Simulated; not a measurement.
# CH4 (singlet): correlated methods under varied settings at distance C1–H3 = 1.996 Å

What do other methods and options give for CH4 (singlet) at this geometry, and how long do they take?

The runs use an electronic-structure code, Gaussian basis; the settings change from run to run.

18 further runs of the same task are left out: 13 that didn't finish, 5 set aside as unsound or not needed.

**1. What is computed**

The geometry derives from a PBE0/def2-TZVP stationary point (not a proven minimum). One bond is set to the value named and the two fragments are kept rigid.

5 atoms, charge 0, spin multiplicity 1.

Atoms are counted from 1 here; the program's logs count them from 0.

Bond lengths: C1–H2 1.090 Å, C1–H4 1.090 Å, C1–H5 1.090 Å. Angles: H2–C1–H4 109.5°, H2–C1–H5 109.5°, H4–C1–H5 109.5°.

**2. CASCI(4,6)/STO-3G**

in.yaml reads:

```yaml
crystal:
  periodic: [false, false, false]
  atoms:
    - {symbol: C, position_ang: [0.033009, 0.032755, -0.032871]}
    - {symbol: H, position_ang: [0.661046, 0.662766, 0.596350]}
    - {symbol: H, position_ang: [-1.123944, -1.115315, 1.119262]}
    - {symbol: H, position_ang: [-0.593585, 0.660920, -0.665369]}
    - {symbol: H, position_ang: [0.663147, -0.598689, -0.658546]}
basis:
  gaussian: {orbitals: STO-3G}
correlation: {active_space: {window: {electrons: 4, orbitals: 6}, fixed_orbitals: true}}
```

The run is started by

```bash
$ dft run in.yaml --threads 1 --pin off --events-out ev --progress --plain --max-ram 2393MiB
```

Standard output:

```text
Functional definition: HF
  name "HF"
  cite "Fock, Z. Phys. 61, 126 (1930) doi:10.1007/BF01340294"
  parent pbe
  exchange = exact_x
  correlation = 0
116 factors; integrals over basis functions are off by at most 6.8e-6 eV
mean field evaluation 1: about -1074.0854 eV, gradient 9.8e0 eV
mean field evaluation 2: about -1074.0939 eV, gradient 9.7e0 eV
mean field evaluation 4: about -1074.6046 eV, gradient 9.0e-1 eV
mean field evaluation 8: about -1074.6081 eV, gradient 2.8e-6 eV
mean field -1074.60814531 eV, -39.4911209445 hartree, gradient 5.9e-7 eV, S^2 0.000000; 0 other end points of the search recorded, 0 dependent functions left out
reference -1074.60814531 eV, -39.4911209445 hartree; 5, 5 occupied and 4, 4 virtual orbitals, 116 factors
state -1077.47593321 eV, -39.5965102060 hartree
WARN: the results are in doubt because the space or a class takes a part of the degenerate orbitals at -14.2415 eV
Total energy: -1077.47593321 eV, -39.5965102060 hartree
In doubt: the space or a class takes a part of the degenerate orbitals at -14.2415 eV
```

Run time: 0.06 s. Hardware: 1 thread of Arm Neoverse V1, shared host.

From the report: 125 determinants; active occupations 1.98, 1.71, 0.29, 0.01, 0.00, 0.00. The program marks this result as in doubt; its last lines say why.

**3. CISDT/6-31G**

in.yaml: that of step 2 with these lines changed.

```diff
@@ -9,3 +9,4 @@
 basis:
-  gaussian: {orbitals: STO-3G}
-correlation: {active_space: {window: {electrons: 4, orbitals: 6}, fixed_orbitals: true}}
+  gaussian: {orbitals: 6-31G}
+correlation: {active_space: {ras: {orbitals: [5, 0, 12], electrons: 10, max_holes: 3, max_particles: 3}, fixed_orbitals: true}}
+output: {forces: true}
```

The command is unchanged.

Standard output:

```text
Functional definition: HF
  name "HF"
  cite "Fock, Z. Phys. 61, 126 (1930) doi:10.1007/BF01340294"
  parent pbe
  exchange = exact_x
  correlation = 0
255 factors; integrals over basis functions are off by at most 2.4e-4 eV
mean field evaluation 1: about -1088.3070 eV, gradient 1.5e1 eV
mean field evaluation 2: about -1088.3037 eV, gradient 1.5e1 eV
mean field evaluation 4: about -1089.1809 eV, gradient 1.5e0 eV
mean field evaluation 8: about -1089.1960 eV, gradient 3.2e-6 eV
mean field -1089.19597198 eV, -40.0272136867 hartree, gradient 1.6e-6 eV, S^2 0.000000; 0 other end points of the search recorded, 0 dependent functions left out
reference -1089.19597198 eV, -40.0272136867 hartree; 5, 5 occupied and 12, 12 virtual orbitals, 255 factors
state -1093.15103780 eV, -40.1725596747 hartree
the calculation of the forces begins
Total energy: -1093.15103780 eV, -40.1725596747 hartree
Atom 0 at     0.033009     0.032755    -0.032871 Å, force    -0.778672    -0.772703     0.775428 eV/Å
Atom 1 at     0.661046     0.662766     0.596350 Å, force    -0.213339    -0.208901     0.729053 eV/Å
Atom 2 at    -1.123944    -1.115315     1.119262 Å, force     1.934425     1.919573    -1.926367 eV/Å
Atom 3 at    -0.593585     0.660920    -0.665369 Å, force    -0.729937    -0.209661     0.209537 eV/Å
Atom 4 at     0.663147    -0.598689    -0.658546 Å, force    -0.212477    -0.728307     0.212349 eV/Å
Dipole moment:     0.120037     0.119115    -0.119537 e Å
```

It took 0.72 s on 1 thread of Arm Neoverse V1, shared host.

From the report: 44,953 determinants.

**4. MP2 on RHF/aug-cc-pVDZ**

in.yaml: that of step 3 with these lines changed.

```diff
@@ -9,4 +9,5 @@
 basis:
-  gaussian: {orbitals: 6-31G}
-correlation: {active_space: {ras: {orbitals: [5, 0, 12], electrons: 10, max_holes: 3, max_particles: 3}, fixed_orbitals: true}}
+  gaussian: {orbitals: aug-cc-pVDZ}
+magnetization: {spin_polarized: false}
+correlation: {method: mp2, electrons: all}
 output: {forces: true}
```

Launched as before.

Standard output:

```text
Functional definition: HF
  name "HF"
  cite "Fock, Z. Phys. 61, 126 (1930) doi:10.1007/BF01340294"
  parent pbe
  exchange = exact_x
  correlation = 0
572 factors; integrals over basis functions are off by at most 1.0e-3 eV
mean field evaluation 1: about -1087.7357 eV, gradient 2.4e1 eV
mean field evaluation 2: about -1087.7356 eV, gradient 2.4e1 eV
mean field evaluation 4: about -1089.8128 eV, gradient 2.2e0 eV
mean field evaluation 8: about -1089.8521 eV, gradient 8.5e-5 eV
mean field -1089.85206908 eV, -40.0513248103 hartree, gradient 1.9e-6 eV, S^2 0.000000; 0 other end points of the search recorded, 0 dependent functions left out; unrestricted orbitals would lower it
mean field evaluation 16: about -1090.4351 eV, gradient 4.8e-1 eV
reference -1089.85206908 eV, -40.0513248103 hartree; 5, 5 occupied and 54, 54 virtual orbitals, 572 factors
second order -4.94777855 eV of doubles, -0.00000000 eV of singles
the calculation of the forces begins
Total energy: -1094.79984763 eV, -40.2331523183 hartree
Atom 0 at     0.033009     0.032755    -0.032871 Å, force    -1.369023    -1.358522     1.363320 eV/Å
Atom 1 at     0.661046     0.662766     0.596350 Å, force    -0.117834    -0.113670     0.718676 eV/Å
Atom 2 at    -1.123944    -1.115315     1.119262 Å, force     2.322847     2.305013    -2.313171 eV/Å
Atom 3 at    -0.593585     0.660920    -0.665369 Å, force    -0.719161    -0.114555     0.113951 eV/Å
Atom 4 at     0.663147    -0.598689    -0.658546 Å, force    -0.116830    -0.718266     0.117224 eV/Å
Dipole moment:     0.087450     0.086778    -0.087086 e Å
```

Run time: 0.54 s. Hardware: 1 thread of Arm Neoverse V1, shared host.

**5. HF/6-31G***

in.yaml: that of step 4 with these lines changed.

```diff
@@ -9,5 +9,6 @@
 basis:
-  gaussian: {orbitals: aug-cc-pVDZ}
+  gaussian: {orbitals: "6-31G*"}
 magnetization: {spin_polarized: false}
-correlation: {method: mp2, electrons: all}
-output: {forces: true}
+hamiltonian: {xc: hf}
+accuracy: high
+output: {orbitals: {seedname: orbitals}}
```

Same command.

Standard output:

```text
Functional definition: HF
  name "HF"
  cite "Fock, Z. Phys. 61, 126 (1930) doi:10.1007/BF01340294"
  parent pbe
  exchange = exact_x
  correlation = 0
490 factors; integrals over basis functions are off by at most 2.0e-9 eV
mean field evaluation 1: about -1088.6132 eV, gradient 1.6e1 eV
mean field evaluation 2: about -1088.6103 eV, gradient 1.6e1 eV
mean field evaluation 4: about -1089.5689 eV, gradient 1.7e0 eV
mean field evaluation 8: about -1089.5862 eV, gradient 3.1e-4 eV
mean field -1089.58624819 eV, -40.0415560728 hartree, gradient 8.8e-9 eV, S^2 0.000000; 0 other end points of the search recorded, 0 dependent functions left out
reference -1089.58624819 eV, -40.0415560728 hartree; 5, 5 occupied and 18, 18 virtual orbitals, 490 factors
Total energy: -1089.58624819 eV, -40.0415560728 hartree
```

Run time: 0.12 s. Hardware: 1 thread of Arm Neoverse V1, shared host.

**6. MP2 on UHF/cc-pVDZ**

in.yaml: that of step 5 with these lines changed.

```diff
@@ -9,6 +9,5 @@
 basis:
-  gaussian: {orbitals: "6-31G*"}
-magnetization: {spin_polarized: false}
-hamiltonian: {xc: hf}
-accuracy: high
-output: {orbitals: {seedname: orbitals}}
+  gaussian: {orbitals: cc-pVDZ}
+magnetization: {spin_polarized: true, initial_magnetization: 0}
+hamiltonian: {pseudopotentials: {relativity: scalar}}
+correlation: {method: mp2, electrons: all}
```

Launched as before.

Standard output:

```text
Functional definition: HF
  name "HF"
  cite "Fock, Z. Phys. 61, 126 (1930) doi:10.1007/BF01340294"
  parent pbe
  exchange = exact_x
  correlation = 0
304 factors; integrals over basis functions are off by at most 1.5e-3 eV
mean field evaluation 1: about -1088.8563 eV, gradient 1.3e1 eV
mean field evaluation 2: about -1088.8554 eV, gradient 1.3e1 eV
mean field evaluation 4: about -1090.1413 eV, gradient 1.3e0 eV
mean field evaluation 8: about -1090.1673 eV, gradient 1.6e-5 eV
mean field evaluation 16: about -1090.7885 eV, gradient 1.4e-2 eV
mean field evaluation 32: about -1090.7882 eV, gradient 1.3e-6 eV
mean field -1090.78822009 eV, -40.0857277254 hartree, gradient 2.8e-6 eV, S^2 0.640749; 3 other end points of the search recorded, 0 dependent functions left out
reference -1090.78822009 eV, -40.0857277254 hartree; 5, 5 occupied and 29, 29 virtual orbitals, 304 factors
second order -3.82716953 eV of doubles, -0.00000000 eV of singles
Total energy: -1094.61538962 eV, -40.2263736115 hartree
Relativity: scalar
```

Run time: 0.21 s. Hardware: 1 thread of Arm Neoverse V1, shared host.

From the report: ⟨S²⟩ of the determinant 0.641 (pure singlet: 0.00). The determinant is far from a pure spin state, so its energy mixes those of several spin states (harmless only where they are near-degenerate, as at dissociation).

**7. CISD/6-31G***

in.yaml: that of step 6 with these lines changed.

```diff
@@ -9,5 +9,3 @@
 basis:
-  gaussian: {orbitals: cc-pVDZ}
-magnetization: {spin_polarized: true, initial_magnetization: 0}
-hamiltonian: {pseudopotentials: {relativity: scalar}}
-correlation: {method: mp2, electrons: all}
+  gaussian: {orbitals: "6-31G*"}
+correlation: {active_space: {ras: {orbitals: [5, 0, 18], electrons: 10, max_holes: 2, max_particles: 2}, fixed_orbitals: true}}
```

Same command.

Standard output:

```text
Functional definition: HF
  name "HF"
  cite "Fock, Z. Phys. 61, 126 (1930) doi:10.1007/BF01340294"
  parent pbe
  exchange = exact_x
  correlation = 0
270 factors; integrals over basis functions are off by at most 6.1e-4 eV
mean field evaluation 1: about -1088.6132 eV, gradient 1.6e1 eV
mean field evaluation 2: about -1088.6103 eV, gradient 1.6e1 eV
mean field evaluation 4: about -1089.5689 eV, gradient 1.7e0 eV
mean field evaluation 8: about -1089.5862 eV, gradient 3.1e-4 eV
mean field -1089.58624169 eV, -40.0415558340 hartree, gradient 1.1e-6 eV, S^2 0.000000; 0 other end points of the search recorded, 0 dependent functions left out
reference -1089.58624169 eV, -40.0415558340 hartree; 5, 5 occupied and 18, 18 virtual orbitals, 270 factors
state -1094.38584830 eV, -40.2179381235 hartree
Total energy: -1094.38584830 eV, -40.2179381235 hartree
```

It took 0.42 s on 1 thread of Arm Neoverse V1, shared host.

From the report: 6,029 determinants.

**8. CCSD(T) on RHF/6-31G**

in.yaml: that of step 7 with these lines changed.

```diff
@@ -9,3 +9,5 @@
 basis:
-  gaussian: {orbitals: "6-31G*"}
-correlation: {active_space: {ras: {orbitals: [5, 0, 18], electrons: 10, max_holes: 2, max_particles: 2}, fixed_orbitals: true}}
+  gaussian: {orbitals: 6-31G}
+magnetization: {spin_polarized: false}
+correlation: {method: ccsd_t, electrons: all}
+scf: {lower_state_search: light}
```

The command is unchanged.

Standard output:

```text
Functional definition: HF
  name "HF"
  cite "Fock, Z. Phys. 61, 126 (1930) doi:10.1007/BF01340294"
  parent pbe
  exchange = exact_x
  correlation = 0
255 factors; integrals over basis functions are off by at most 2.4e-4 eV
mean field evaluation 1: about -1088.3070 eV, gradient 1.5e1 eV
mean field evaluation 2: about -1088.3037 eV, gradient 1.5e1 eV
mean field evaluation 4: about -1089.1809 eV, gradient 1.5e0 eV
mean field evaluation 8: about -1089.1960 eV, gradient 3.2e-6 eV
mean field evaluation 16: about -1089.2003 eV, gradient 2.2e-2 eV
mean field -1089.19597198 eV, -40.0272136867 hartree, gradient 1.6e-6 eV, S^2 0.000000; 1 other end points of the search recorded, 0 dependent functions left out; unrestricted orbitals would lower it
reference -1089.19597198 eV, -40.0272136867 hartree; 5, 5 occupied and 12, 12 virtual orbitals, 255 factors
second order -3.18738585 eV of doubles, -0.00000000 eV of singles
cycle   1  -3.66597145 eV  change   -4.8e-1 eV  update   8.8e-2
cycle   2  -4.06001943 eV  change   -3.9e-1 eV  update   4.5e-2
cycle   3  -4.14189578 eV  change   -8.2e-2 eV  update   1.4e-2
cycle   4  -4.13656263 eV  change    5.3e-3 eV  update   3.0e-3
cycle   5  -4.13859939 eV  change   -2.0e-3 eV  update   8.5e-4
cycle   6  -4.13803853 eV  change    5.6e-4 eV  update   1.9e-4
cycle   7  -4.13828900 eV  change   -2.5e-4 eV  update   6.0e-5
cycle   8  -4.13833560 eV  change   -4.7e-5 eV  update   1.3e-5
cycle   9  -4.13832773 eV  change    7.9e-6 eV  update   4.3e-6
perturbative correction -0.11869270 eV, -0.0043618761 hartree
Total energy: -1093.45299240 eV, -40.1836563017 hartree
```

Wall time 0.21 s (1 thread of Arm Neoverse V1, shared host).

From the report: correlation -4.2570 eV; T1 0.018; largest double amplitude 0.29.

**9. BCCD on RHF/6-31G**

in.yaml: that of step 8 with these lines changed.

```diff
@@ -9,5 +9,5 @@
 basis:
-  gaussian: {orbitals: 6-31G}
+  gaussian: {orbitals: 6-31G, point_charges: [{charge: -0.50, position_ang: [4.003, -0.536, -0.257]}]}
 magnetization: {spin_polarized: false}
-correlation: {method: ccsd_t, electrons: all}
-scf: {lower_state_search: light}
+correlation: {method: bccd, electrons: valence}
+scf: {lower_state_search: off}
```

Same command.

Standard output:

```text
Functional definition: HF
  name "HF"
  cite "Fock, Z. Phys. 61, 126 (1930) doi:10.1007/BF01340294"
  parent pbe
  exchange = exact_x
  correlation = 0
these checks for a lower state are left out or cut short: stability, starts, cluster_reference, orbital_swaps, neighbouring_geometries, increment
255 factors; integrals over basis functions are off by at most 2.4e-4 eV
mean field evaluation 1: about -1088.4718 eV, gradient 1.4e1 eV
mean field evaluation 2: about -1088.4685 eV, gradient 1.4e1 eV
mean field evaluation 4: about -1089.2694 eV, gradient 1.5e0 eV
mean field evaluation 8: about -1089.2839 eV, gradient 2.4e-6 eV
mean field -1089.28393817 eV, -40.0304463846 hartree, gradient 1.5e-6 eV, S^2 0.000000; 0 other end points of the search recorded, 0 dependent functions left out
1 core orbitals not correlated: weight in the atoms' cores, before any rotation towards them, 1.000 or more for the frozen orbitals, at most 0.000 for the correlated occupied ones
reference -1089.28393817 eV, -40.0304463846 hartree; 4, 4 occupied and 12, 12 virtual orbitals, 255 factors
second order -3.12634110 eV of doubles, -0.00000000 eV of singles
cycle   1  -3.61710677 eV  change   -4.9e-1 eV  update   8.9e-2
cycle   2  -3.93497199 eV  change   -3.2e-1 eV  update   4.5e-2
cycle   3  -4.07430145 eV  change   -1.4e-1 eV  update   2.2e-2
cycle   4  -4.06567224 eV  change    8.6e-3 eV  update   4.0e-3
cycle   5  -4.06933368 eV  change   -3.7e-3 eV  update   1.3e-3
cycle   6  -4.06859511 eV  change    7.4e-4 eV  update   3.2e-4
cycle   7  -4.06861250 eV  change   -1.7e-5 eV  update   9.7e-5
cycle   8  -4.06875473 eV  change   -1.4e-4 eV  update   2.6e-5
cycle   9  -4.06876572 eV  change   -1.1e-5 eV  update   6.3e-6
cycle  10  -4.06876578 eV  change   -6.3e-8 eV  update   1.9e-6
Total energy: -1093.35270395 eV, -40.1799707691 hartree
Checks for a lower state left out: stability, starts, cluster_reference, orbital_swaps, neighbouring_geometries, increment
```

It took 0.12 s on 1 thread of Arm Neoverse V1, shared host.

From the report: correlation -4.0688 eV; largest double amplitude 0.29.

**10. BCCD on UHF/def2-SVPD**

in.yaml: that of step 9 with these lines changed.

```diff
@@ -9,5 +9,4 @@
 basis:
-  gaussian: {orbitals: 6-31G, point_charges: [{charge: -0.50, position_ang: [4.003, -0.536, -0.257]}]}
-magnetization: {spin_polarized: false}
-correlation: {method: bccd, electrons: valence}
-scf: {lower_state_search: off}
+  gaussian: {orbitals: def2-SVPD}
+magnetization: {spin_polarized: true, initial_magnetization: 0}
+correlation: {method: bccd, electrons: outside_noble_gas, diis_vectors: 2}
```

Same command.

Standard output:

```text
Functional definition: HF
  name "HF"
  cite "Fock, Z. Phys. 61, 126 (1930) doi:10.1007/BF01340294"
  parent pbe
  exchange = exact_x
  correlation = 0
518 factors; integrals over basis functions are off by at most 1.2e-3 eV
mean field evaluation 1: about -1087.6364 eV, gradient 1.3e1 eV
mean field evaluation 2: about -1087.6369 eV, gradient 1.3e1 eV
mean field evaluation 4: about -1088.9549 eV, gradient 1.4e0 eV
mean field evaluation 8: about -1088.9849 eV, gradient 8.8e-4 eV
mean field evaluation 16: about -1089.5879 eV, gradient 1.9e-2 eV
mean field evaluation 32: about -1088.6637 eV, gradient 7.3e0 eV
mean field evaluation 64: about -1089.5879 eV, gradient 6.4e-3 eV
mean field -1089.58787879 eV, -40.0416159962 hartree, gradient 1.9e-6 eV, S^2 0.637103; 4 other end points of the search recorded, 0 dependent functions left out
1 core orbitals not correlated: weight in the atoms' cores, before any rotation towards them, 1.000 or more for the frozen orbitals, at most 0.000 for the correlated occupied ones
reference -1089.58787879 eV, -40.0416159962 hartree; 4, 4 occupied and 47, 47 virtual orbitals, 518 factors
second order -3.96022249 eV of doubles, -0.00000000 eV of singles
cycle   1  -4.47982498 eV  change   -5.2e-1 eV  update   6.4e-2
cycle   2  -4.73372519 eV  change   -2.5e-1 eV  update   4.6e-2
cycle   3  -4.85803366 eV  change   -1.2e-1 eV  update   4.1e-2
cycle   4  -5.18976439 eV  change   -3.3e-1 eV  update   3.7e-2
cycle   5  -5.19231483 eV  change   -2.6e-3 eV  update   3.4e-2
cycle   6  -5.26989550 eV  change   -7.8e-2 eV  update   3.1e-2
cycle   7  -5.45191701 eV  change   -1.8e-1 eV  update   2.2e-2
cycle   8  -5.42879287 eV  change    2.3e-2 eV  update   2.0e-2
cycle   9  -5.25555176 eV  change    1.7e-1 eV  update   2.0e-2
cycle  10  -5.23317315 eV  change    2.2e-2 eV  update   1.2e-2
cycle  11  -5.19059366 eV  change    4.3e-2 eV  update   1.0e-2
cycle  12  -5.18916900 eV  change    1.4e-3 eV  update   8.2e-3
cycle  13  -5.20191741 eV  change   -1.3e-2 eV  update   6.7e-3
cycle  14  -5.20956537 eV  change   -7.6e-3 eV  update   3.8e-3
cycle  15  -5.20292247 eV  change    6.6e-3 eV  update   1.9e-3
cycle  16  -5.20279965 eV  change    1.2e-4 eV  update   7.0e-4
cycle  17  -5.20130063 eV  change    1.5e-3 eV  update   3.6e-4
cycle  18  -5.20066689 eV  change    6.3e-4 eV  update   1.6e-4
cycle  19  -5.20022129 eV  change    4.5e-4 eV  update   9.0e-5
cycle  20  -5.19998348 eV  change    2.4e-4 eV  update   5.1e-5
cycle  21  -5.19989371 eV  change    9.0e-5 eV  update   2.8e-5
cycle  22  -5.19986558 eV  change    2.8e-5 eV  update   2.3e-5
cycle  23  -5.19984604 eV  change    2.0e-5 eV  update   2.1e-5
cycle  24  -5.19984879 eV  change   -2.8e-6 eV  update   1.9e-5
cycle  25  -5.19986807 eV  change   -1.9e-5 eV  update   1.7e-5
cycle  26  -5.19989848 eV  change   -3.0e-5 eV  update   1.1e-5
cycle  27  -5.19991198 eV  change   -1.3e-5 eV  update   5.8e-6
cycle  28  -5.19991974 eV  change   -7.8e-6 eV  update   3.2e-6
Total energy: -1094.78779852 eV, -40.2327095220 hartree
```

It took 2.6 s on 1 thread of Arm Neoverse V1, shared host.

From the report: ⟨S²⟩ of the determinant 0.637 (pure singlet: 0.00); correlation -5.1999 eV; largest double amplitude 0.20. The determinant is far from a pure spin state, so its energy mixes those of several spin states (harmless only where they are near-degenerate, as at dissociation).

**11. All runs side by side**

 † marks a result that the program doubts.

```
                                    level         correlated  functions  energy (eV)    time
                      CASCI(4,6)/STO-3G †                             9   -1077.4759  0.06 s
                              CISDT/6-31G                all         17   -1093.1510  0.72 s
                   MP2 on RHF/aug-cc-pVDZ                all         59   -1094.7998  0.54 s
                                HF/6-31G*                            23   -1089.5862  0.12 s
      MP2 on UHF/cc-pVDZ (relativity set)                all         34   -1094.6154  0.21 s
                              CISD/6-31G*                all         23   -1094.3858  0.42 s
                     CCSD(T) on RHF/6-31G                all         17   -1093.4530  0.21 s
BCCD on RHF/6-31G (beside a point charge)            valence         17   -1093.3527  0.12 s
                    BCCD on UHF/def2-SVPD  outside noble gas         52   -1094.7878   2.6 s
```

**12. Results**

| quantity | value |
| --- | --- |
| runs | 9 |
| quickest | CASCI(4,6)/STO-3G †, 0.06 s |
| slowest | BCCD on UHF/def2-SVPD, 2.6 s |

What this shows: Total energies in different bases, with other cores or another treatment of relativity can't be set against each other. BCCD on UHF/def2-SVPD took 43 times as long as CASCI(4,6)/STO-3G †; the jobs differ in more than the method.
